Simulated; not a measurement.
# BH3F (doublet): the correlation ladder at distance B1–H4 along a hydrogen transfer = 1.425 Å, cc-pVDZ, part 2 of 2

Gaussian basis; cc-pVDZ, core rule «outside noble gas», up to 2 orbitals frozen. The steps go on from the part before.

### Step 9. CASSCF and MRCISD+Q, 3 electrons in 3 orbitals

File in.yaml:

```yaml
crystal:
  periodic: [false, false, false]
  atoms:
    - {symbol: B, position_ang: [-1.406244, 0.000000, 0.000000]}
    - {symbol: H, position_ang: [-2.002977, 1.033571, 0.000000]}
    - {symbol: H, position_ang: [-2.002977, -1.033571, 0.000000]}
    - {symbol: H, position_ang: [0.018756, 0.000000, 0.000000]}
    - {symbol: F, position_ang: [1.011756, 0.000000, 0.000000]}
basis:
  gaussian: {orbitals: cc-pVDZ}
magnetization: {spin_polarized: false, initial_magnetization: 1}
correlation: {method: fic_mrcisd_q, electrons: outside_noble_gas, active_space: {window: {electrons: 3, orbitals: 3}}}
```

Command:

```bash
$ dft run in.yaml --threads 1 --pin off --events-out ev --progress --plain --max-ram 2393MiB
```

The log of the run:

```text
Functional definition: HF
  name "HF"
  cite "Fock, Z. Phys. 61, 126 (1930) doi:10.1007/BF01340294"
  parent pbe
  exchange = exact_x
  correlation = 0
388 factors; integrals over basis functions are off by at most 1.4e-3 eV
mean field evaluation 1: about -3419.6909 eV, gradient 2.5e1 eV
mean field evaluation 2: about -3419.7108 eV, gradient 2.5e1 eV
mean field evaluation 4: about -3421.5452 eV, gradient 2.0e0 eV
mean field evaluation 8: about -3421.5835 eV, gradient 1.5e-1 eV
mean field -3421.58378056 eV, -125.7408847028 hartree, gradient 6.3e-6 eV, S^2 0.750000; 0 other end points of the search recorded, 0 dependent functions left out
reference -3421.58378056 eV, -125.7408847028 hartree; 9, 8 occupied and 34, 35 virtual orbitals, 388 factors
state -3422.24407018 eV, -125.7651498989 hartree
contracted CI cycle   1: correlation 0.00000000 eV, 0.0000000000 hartree, residual 3.13e1 eV
contracted CI cycle   2: correlation -7.01446710 eV, -0.2577769114 hartree, residual 4.86e0 eV
contracted CI cycle   3: correlation -7.23891024 eV, -0.2660250446 hartree, residual 1.16e0 eV
contracted CI cycle   4: correlation -7.25253092 eV, -0.2665255953 hartree, residual 2.99e-1 eV
contracted CI cycle   5: correlation -7.25378416 eV, -0.2665716511 hartree, residual 1.10e-1 eV
contracted CI cycle   6: correlation -7.25393981 eV, -0.2665773709 hartree, residual 3.46e-2 eV
contracted CI cycle   7: correlation -7.25395646 eV, -0.2665779829 hartree, residual 1.31e-2 eV
contracted CI cycle   8: correlation -7.25395858 eV, -0.2665780610 hartree, residual 4.01e-3 eV
contracted CI cycle   9: correlation -7.25395880 eV, -0.2665780688 hartree, residual 1.41e-3 eV
contracted CI cycle  10: correlation -7.25395882 eV, -0.2665780698 hartree, residual 4.79e-4 eV
state -3422.24407018 eV, -125.7651498989 hartree; corrected -3430.04944167 eV, -126.0519920102 hartree
state -3421.95205261 eV, -125.7544184510 hartree
contracted CI cycle   1: correlation 0.00000000 eV, 0.0000000000 hartree, residual 3.21e1 eV
contracted CI cycle   2: correlation -7.27038186 eV, -0.2671816054 hartree, residual 4.38e0 eV
contracted CI cycle   3: correlation -7.49111115 eV, -0.2752932571 hartree, residual 1.28e0 eV
contracted CI cycle   4: correlation -7.50891875 eV, -0.2759476742 hartree, residual 3.35e-1 eV
contracted CI cycle   5: correlation -7.51065216 eV, -0.2760113761 hartree, residual 1.15e-1 eV
contracted CI cycle   6: correlation -7.51082867 eV, -0.2760178627 hartree, residual 3.99e-2 eV
contracted CI cycle   7: correlation -7.51085155 eV, -0.2760187034 hartree, residual 1.44e-2 eV
contracted CI cycle   8: correlation -7.51085413 eV, -0.2760187984 hartree, residual 4.15e-3 eV
contracted CI cycle   9: correlation -7.51085438 eV, -0.2760188074 hartree, residual 1.55e-3 eV
contracted CI cycle  10: correlation -7.51085442 eV, -0.2760188087 hartree, residual 5.68e-4 eV
state -3421.95205261 eV, -125.7544184510 hartree; corrected -3430.04581426 eV, -126.0518587054 hartree
state -3422.24407018 eV, -125.7651498989 hartree; corrected -3430.04944167 eV, -126.0519920102 hartree
Total energy: -3430.04944167 eV, -126.0519920102 hartree
```

It took 1.1 s on 1 thread of Arm Neoverse V2, shared host.

From the report: 9 determinants; active occupations 1.98, 1.00, 0.02.

### Step 10. CASSCF and NEVPT2, 3 electrons in 3 orbitals

Edit in.yaml of step 9 so:

```diff
@@ -11,2 +11,2 @@
 magnetization: {spin_polarized: false, initial_magnetization: 1}
-correlation: {method: fic_mrcisd_q, electrons: outside_noble_gas, active_space: {window: {electrons: 3, orbitals: 3}}}
+correlation: {method: sc_nevpt2, electrons: outside_noble_gas, active_space: {window: {electrons: 3, orbitals: 3}}}
```

Launched as before.

The log of the run:

```text
Functional definition: HF
  name "HF"
  cite "Fock, Z. Phys. 61, 126 (1930) doi:10.1007/BF01340294"
  parent pbe
  exchange = exact_x
  correlation = 0
388 factors; integrals over basis functions are off by at most 1.4e-3 eV
mean field evaluation 1: about -3419.6909 eV, gradient 2.5e1 eV
mean field evaluation 2: about -3419.7108 eV, gradient 2.5e1 eV
mean field evaluation 4: about -3421.5452 eV, gradient 2.0e0 eV
mean field evaluation 8: about -3421.5835 eV, gradient 1.5e-1 eV
mean field -3421.58378056 eV, -125.7408847028 hartree, gradient 6.3e-6 eV, S^2 0.750000; 0 other end points of the search recorded, 0 dependent functions left out
reference -3421.58378056 eV, -125.7408847028 hartree; 9, 8 occupied and 34, 35 virtual orbitals, 388 factors
state -3422.24407018 eV, -125.7651498989 hartree
state -3422.24407018 eV, -125.7651498989 hartree; corrected -3429.30399573 eV, -126.0245973773 hartree
state -3421.95205261 eV, -125.7544184510 hartree
state -3421.95205261 eV, -125.7544184510 hartree; corrected -3429.31626653 eV, -126.0250483210 hartree
state -3421.95205261 eV, -125.7544184510 hartree; corrected -3429.31626653 eV, -126.0250483210 hartree
the orbitals are reached from a further start. From the first start the search ends at -3422.24406743 eV, -125.7651497976 hartree
WARN: the results are in doubt because another end's mean lies 0.292 eV lower, and its corrected mean 0.012 eV higher
Total energy: -3429.31626653 eV, -126.0250483210 hartree
In doubt: another end's mean lies 0.292 eV lower, and its corrected mean 0.012 eV higher
```

Run time: 0.63 s. Hardware: 1 thread of Arm Neoverse V2, shared host.

From the report: 9 determinants; active occupations 1.98, 1.00, 0.02. Mind the lines of doubt at the end of the log.

### Step 11. All levels against the top one

The yardstick is UCCSDT(Q), where the cluster series has nearly closed. Rows without a time come out of other runs: HF, MP2 and CCSD of CCSD(T), CCSDT of CCSDT(Q), CASSCF and MRCISD of the multireference runs. The times of RCCSD(T), UCCSD(T) include forces.

Differences are taken before rounding.

```
       method  energy from the lowest RHF (kcal/mol)  from UCCSDT(Q) (kcal/mol)   time
          RHF                                   0.00                    +197.14       
          UHF                                  -3.03                    +194.10       
         RMP2                                -178.71                     +18.42       
         UMP2                                -178.04                     +19.10       
         CISD                                -180.49                     +16.64  2.4 s
        RCCSD                                -193.55                      +3.59       
        UCCSD                                -193.64                      +3.50       
     RCCSD(T)                                -196.43                      +0.71  3.6 s
     UCCSD(T)                                -196.42                      +0.71  3.3 s
      BCCD(T)                                -196.46                      +0.68  1.5 s
       RCCSDT                                -196.81                      +0.33       
       UCCSDT                                -196.81                      +0.32       
    RCCSDT(Q)                                -197.11                      +0.03   39 s
    UCCSDT(Q)                                -197.14                          0   33 s
  CASSCF pair                                 -15.23                    +181.91       
  MRCISD pair                                -182.51                     +14.63       
MRCISD+Q pair                                -195.22                      +1.91  1.1 s
```

Among the levels timed on like hardware and quicker than the yardstick, those that no quicker one beats, quickest first: MRCISD+Q pair (1.1 s, +1.91 kcal/mol); BCCD(T) (1.5 s, +0.68 kcal/mol).

Not comparable, so not listed: CASSCF and NEVPT2, 3 electrons in 3 orbitals (they don't share determinant, frozen orbitals or solution with the rows shown, or repeat one).

### Step 12. Outcome

What follows sums up all 2 parts.

```
                         quantity                                                   value
   UCCSDT(Q) below the RHF energy                                              -8.5486 eV
              RMP2 from UCCSDT(Q)                                         +18.42 kcal/mol
              UMP2 from UCCSDT(Q)                                         +19.10 kcal/mol
             RCCSD from UCCSDT(Q)                                          +3.59 kcal/mol
          RCCSD(T) from UCCSDT(Q)                                          +0.71 kcal/mol
          UCCSD(T) from UCCSDT(Q)                                          +0.71 kcal/mol
         RCCSDT(Q) from UCCSDT(Q)                                          +0.03 kcal/mol
     MRCISD+Q pair from UCCSDT(Q)                                          +1.91 kcal/mol
levels within 1 kcal/mol (43 meV)  RCCSD(T), UCCSD(T), BCCD(T), RCCSDT, UCCSDT, RCCSDT(Q)
                    T1 diagnostic                                                   0.018
```

RCCSD(T) misses by +0.71 kcal/mol, 0.4 % of the correlation energy. These misses are within one basis, not against nature; the frozen cores of restricted and unrestricted runs differ, which can shift their rows.

BCCD(T) reaches 0.68 kcal/mol from the reference in 1.5 s, where UCCSDT(Q) took 33 s; the quickest level in the cost chart, MRCISD+Q pair, takes 1.1 s and misses by 1.91 kcal/mol.
